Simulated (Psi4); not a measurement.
**Cl2 (chlorine), step by step**

We compute a geometry optimisation (singlet Cl2, M06-2X/3-21G), then a single-point energy (doublet [Cl2]+, UM06-2X/3-21G), then a geometry optimisation (doublet [Cl2]+, UM06-2X/3-21G), then the energy (singlet Cl2, M06-2X/3-21G) of Cl2. 

The results are computed with Psi4 1.11.

**Measured values to compare with.**

From NIST CCCBDB, for the gas: adiabatic ionisation energy 11.48 eV.

From Huber and Herzberg, Constants of Diatomic Molecules, for the gas: bond length 1.9879 Å.

How close the calculation comes is told below.

## Step 1: Starting point

The species is Cl2 (2 atoms), meant as a singlet with charge 0. SMILES: `ClCl`. The coordinates come from a PBE0-D4/def2-TZVP relaxation. The run starts from this shape.

Bond lengths: Cl1–Cl2 1.982 Å.

## Step 2: A geometry optimisation at M06-2X/3-21G (density fitting) (run 1)

The input, input.inp:

```
memory 1.6 GB

molecule molecule1 {
  Cl     0.845690    -0.281600     0.433600
  Cl    -0.845690     0.281600    -0.433600
  symmetry c1
}

set basis 3-21G

energy_value, wavefunction = optimize('m06-2x', return_wfn=True)
print_variables()
```

On the command line:

```console
$ psi4 -i input.inp -o input.out -n 1
```

input.out:

```text
[...]
  Running in c1 symmetry.
[...]
  Nuclear repulsion =   77.144132576525436
[...]
  Multiplicity = 1
[...]
  Nalpha       = 17
  Nbeta        = 17
[...]
    Number of basis functions: 26
[...]
   @DF-RKS iter   1:  -915.85379221922142    1.66095e-02   4.11131e-03 DIIS/ADIIS
[...]
   @DF-RKS iter   5:  -915.88030890270375   -1.02318e-12   4.58715e-10 DIIS
[...]
  @DF-RKS Final Energy:  -915.88030890270375
   => Energetics <=
    Nuclear Repulsion Energy =             69.9615884463040487
    One-Electron Energy =               -1404.5015204093263037
    Two-Electron Energy =                 445.2933367786244503
    DFT Exchange-Correlation Energy =     -26.6337137183057280
    Empirical Dispersion Energy =           0.0000000000000000
    VV10 Nonlocal Energy =                  0.0000000000000000
    Total Energy =                       -915.8803089027035185
[...]
 Multipole Moments:
 ------------------------------------------------------------------------------------
     Multipole            Electronic (a.u.)      Nuclear  (a.u.)        Total (a.u.)
 ------------------------------------------------------------------------------------
 L = 1.  Multiply by 2.5417464519 to convert [e a0] to [Debye]
 Dipole X            :          0.0000000            0.0000000            0.0000000
 Dipole Y            :          0.0000000            0.0000000            0.0000000
 Dipole Z            :         -0.0000000            0.0000000           -0.0000000
 Magnitude           :                                                    0.0000000
[...]
  -Total Gradient:
     Atom            X                  Y                   Z
    ------   -----------------  -----------------  -----------------
       1       -0.000034362857     0.000000000000     0.000000000000
       2        0.000034362832     0.000000000000    -0.000000000000
[...]
```

Standard output:

```text
Optimizer: Optimization complete!
```

It took 15 s on 1 thread of Intel Xeon Platinum 8259CL at 2.50GHz (Skylake/Cascade Lake), shared host; peak memory 0.28 GiB.

Step by step:

| step | energy from the first frame kept (eV) | largest force (eV/Å) |
| --- | --- | --- |
| 0 | 0.0000 | 4.8993 |
| 1 | -0.4216 | 1.4110 |
| 2 | -0.4785 | 0.3860 |
| 3 | -0.4854 | 0.1178 |
| 4 | -0.4868 | 0.0376 |
| 5 | -0.4871 | 0.0122 |
| 6 | -0.4872 | 0.0018 |

After the run. Bond lengths: Cl1–Cl2 2.186 Å.

## Step 3: The doublet cation: a single-point energy at UM06-2X/3-21G (density fitting) (run 2)

The input, job.dat:

```
memory 1600 mb

molecule {
  1 2
  Cl
  Cl 1 R2

  R2 = 2.185945
}

set basis 3-21G
set reference uks

e, wfn = energy('m06-2x', return_wfn=True)
print_variables()
```

On the command line:

```console
$ psi4 job.dat job.out -n 1
```

job.out:

```text
[...]
  Running in d2h symmetry.
[...]
  Nuclear repulsion =   69.961601908387451
[...]
  Multiplicity = 2
[...]
  Nalpha       = 17
  Nbeta        = 16
[...]
    Number of basis functions: 26
[...]
   @DF-UKS iter   1:  -915.40098144907779    2.56609e-01   1.50736e-02 DIIS/ADIIS
[...]
   @DF-UKS iter   6:  -915.42436140942243   -1.42317e-08   8.97601e-07 DIIS
[...]
   @S^2 Observed:                7.523287501E-01
[...]
  @DF-UKS Final Energy:  -915.42436140942243
   => Energetics <=
    Nuclear Repulsion Energy =             69.9616019083874505
    One-Electron Energy =               -1393.1793826708444612
    Two-Electron Energy =                 434.2376386214639865
    DFT Exchange-Correlation Energy =     -26.4442192684293396
    Empirical Dispersion Energy =           0.0000000000000000
    VV10 Nonlocal Energy =                  0.0000000000000000
    Total Energy =                       -915.4243614094225450
  UHF NO Occupations:
  HONO-2 :    2B3u 1.9999610
  HONO-1 :    2B2u 1.9989820
[...]
 Multipole Moments:
 ------------------------------------------------------------------------------------
     Multipole            Electronic (a.u.)      Nuclear  (a.u.)        Total (a.u.)
 ------------------------------------------------------------------------------------
 L = 1.  Multiply by 2.5417464519 to convert [e a0] to [Debye]
 Dipole X            :          0.0000000            0.0000000            0.0000000
 Dipole Y            :          0.0000000            0.0000000            0.0000000
 Dipole Z            :          0.0000000            0.0000000            0.0000000
 Magnitude           :                                                    0.0000000
[...]
```

Run time: 4.2 s. Hardware: 1 thread of Intel Xeon Platinum 8259CL at 2.50GHz (Skylake/Cascade Lake), shared host; peak memory 0.26 GiB.

## Step 4: The doublet cation: a geometry optimisation at UM06-2X/3-21G (density fitting) (run 3)

The input, input.dat:

```
memory 1600 MB

molecule mol {
  1 2
  Cl
  Cl 1 R2

  R2 = 2.185945
  symmetry c1
}

set {
  reference uks
}

E = optimize("m06-2x/3-21G")
print_variables()
```

On the command line:

```console
$ psi4 -i input.dat -o output.dat -n 1
```

output.dat:

```text
[...]
  Running in c1 symmetry.
[...]
  Nuclear repulsion =   69.961601908387451
[...]
  Multiplicity = 2
[...]
  Nalpha       = 17
  Nbeta        = 16
[...]
    Number of basis functions: 26
[...]
   @DF-UKS iter   1:  -915.40098144914987    2.56609e-01   6.71113e-03 DIIS/ADIIS
[...]
   @DF-UKS iter   5:  -915.42560435568544   -1.13687e-13   4.72963e-09 DIIS
[...]
   @S^2 Observed:                7.522624602E-01
[...]
  @DF-UKS Final Energy:  -915.42560435568544
   => Energetics <=
    Nuclear Repulsion Energy =             72.3816740421046774
    One-Electron Energy =               -1397.9113837110535314
    Two-Electron Energy =                 436.5595099738819727
    DFT Exchange-Correlation Energy =     -26.4554046606184663
    Empirical Dispersion Energy =           0.0000000000000000
    VV10 Nonlocal Energy =                  0.0000000000000000
    Total Energy =                       -915.4256043556854365
  UHF NO Occupations:
  HONO-2 :   15  A 1.9999615
  HONO-1 :   16  A 1.9990160
[...]
  -Total Gradient:
     Atom            X                  Y                   Z
    ------   -----------------  -----------------  -----------------
       1        0.000000000000     0.000000000000    -0.000107163381
       2        0.000000000000     0.000000000000     0.000107163405
[...]
```

Standard output:

```text
Optimizer: Optimization complete!
```

Wall time 13 s (1 thread of Intel Xeon Platinum 8259CL at 2.50GHz (Skylake/Cascade Lake), shared host); peak memory 0.28 GiB.

The path in brief:

| step | energy from the first frame kept (eV) | largest force (eV/Å) |
| --- | --- | --- |
| 0 | 0.0000 | 1.1752 |
| 1 | -0.0345 | 0.2340 |
| 2 | -0.0334 | 0.0378 |
| 3 | -0.0338 | 0.0055 |

After the run. Bond lengths: Cl1–Cl2 2.113 Å.

## Step 5: A single-point energy at M06-2X/3-21G (density fitting) (run 4)

The input, input.inp:

```
memory 1600 mb

molecule molecule1 {
  Cl     0.901334    -0.300128     0.462129
  Cl    -0.901334     0.300128    -0.462129
}

set basis 3-21G

E, wfn = energy("m06-2x", return_wfn=True)
```

On the command line:

```console
$ psi4 input.inp input.out -n 1
```

input.out:

```text
[...]
  Running in d2h symmetry.
[...]
  Nuclear repulsion =   72.381655879709015
[...]
  Multiplicity = 1
[...]
  Nalpha       = 17
  Nbeta        = 17
[...]
    Number of basis functions: 26
[...]
   @DF-RKS iter   1:  -915.87118167744688   -1.48663e-01   8.45360e-03 DIIS/ADIIS
[...]
   @DF-RKS iter   6:  -915.87796988228149   -1.38812e-10   6.41165e-08 DIIS
[...]
  @DF-RKS Final Energy:  -915.87796988228149
   => Energetics <=
    Nuclear Repulsion Energy =             72.3816558797090153
    One-Electron Energy =               -1409.3076730159273211
    Two-Electron Energy =                 447.6932451179129089
    DFT Exchange-Correlation Energy =     -26.6451978639762004
    Empirical Dispersion Energy =           0.0000000000000000
    VV10 Nonlocal Energy =                  0.0000000000000000
    Total Energy =                       -915.8779698822814908
[...]
 Multipole Moments:
 ------------------------------------------------------------------------------------
     Multipole            Electronic (a.u.)      Nuclear  (a.u.)        Total (a.u.)
 ------------------------------------------------------------------------------------
 L = 1.  Multiply by 2.5417464519 to convert [e a0] to [Debye]
 Dipole X            :          0.0000000            0.0000000            0.0000000
 Dipole Y            :          0.0000000            0.0000000            0.0000000
 Dipole Z            :          0.0000000            0.0000000            0.0000000
 Magnitude           :                                                    0.0000000
[...]
```

Run time: 4.2 s. Hardware: 1 thread of Intel Xeon Platinum 8259CL at 2.50GHz (Skylake/Cascade Lake), shared host; peak memory 0.25 GiB.

## Step 6: Summary of results

| quantity | value |
| --- | --- |
| run 1, M06-2X/3-21G: total energy at the end | -915.88031 Eh |
| run 1, M06-2X/3-21G: dipole moment | 0.00 D |
| run 1, M06-2X/3-21G: HOMO energy | -10.64 eV |
| run 1, M06-2X/3-21G: LUMO energy | -3.90 eV |
| run 1, M06-2X/3-21G: HOMO–LUMO gap | 6.75 eV |
| run 1, M06-2X/3-21G: bond length | 2.186 Å |
| doublet cation, run 2: total energy | -915.42436 Eh |
| doublet cation, run 2: HOMO energy (highest over α and β) | -18.72 eV |
| doublet cation, run 2: LUMO energy (lowest over α and β) | -14.21 eV |
| doublet cation, run 2: ⟨S²⟩ | 0.752 |
| doublet cation, run 3: total energy at the end | -915.42560 Eh |
| doublet cation, run 3: HOMO energy (highest over α and β) | -18.67 eV |
| doublet cation, run 3: LUMO energy (lowest over α and β) | -14.12 eV |
| doublet cation, run 3: bond length | 2.113 Å |
| doublet cation, run 3: ⟨S²⟩ | 0.752 |
| run 4, M06-2X/3-21G: total energy | -915.87797 Eh |
| run 4, M06-2X/3-21G: HOMO energy | -10.54 eV |
| run 4, M06-2X/3-21G: LUMO energy | -3.40 eV |
| run 4, M06-2X/3-21G: HOMO–LUMO gap | 7.13 eV |
| adiabatic ionisation energy (to the doublet cation, no zero-point term) | 12.373 eV |

**Reading.** The adiabatic ionisation energy (to the doublet cation, no zero-point term) is 12.37 eV (285 kcal/mol). The measured adiabatic value is 11.48 eV (NIST CCCBDB), which includes the change in zero-point energy. The optimisation (run 1, M06-2X/3-21G) took 7 steps and changed the energy by -0.487 eV. At M06-2X/3-21G: The measured bond length is 1.988 Å (Huber and Herzberg, Constants of Diatomic Molecules); the computed value is 0.198 Å (10 %) too high. The optimisation (doublet cation, run 3) took 4 steps and changed the energy by -0.034 eV.
